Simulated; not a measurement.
We consider chalcopyrite ZnGeP₂, described by r²SCAN+rVV10 (plane waves, PAW).

Run with plane-wave cutoff 560 eV, 10×10×10 k mesh, Fermi–Dirac smearing 0.01 eV, scalar-relativistic PAW data made under PBE.

The cell is scaled about its equilibrium volume (c/a stays at 1.971):

Shape and atoms are relaxed at each volume.

```
V (Å³/atom)  P (GPa)  direct gap at Γ (eV)  smallest gap on the k mesh (eV)
-----------  -------  --------------------  -------------------------------
18.923          3.89                 1.467                            1.342
19.317          1.84                 1.513                            1.374
19.711          0.00                 1.555                            1.403
20.105         -1.65                 1.599                            1.429
20.500         -3.12                 1.618                            1.450
```

The fundamental gap (1.38 eV at the equilibrium volume, with added k points) lies elsewhere than Γ–Γ.

Measured, for comparison: band gap 2.05 eV (temperature not stated, no zero-point or thermal correction, pseudodirect, our sources range from 1.80 to 2.20; as tabulated in Rashkeev et al. (1999), arXiv:cond-mat/9809378).

Note: the bulk modulus comes from volumes at which shape and atoms were relaxed.

Spin–orbit coupling is not included.
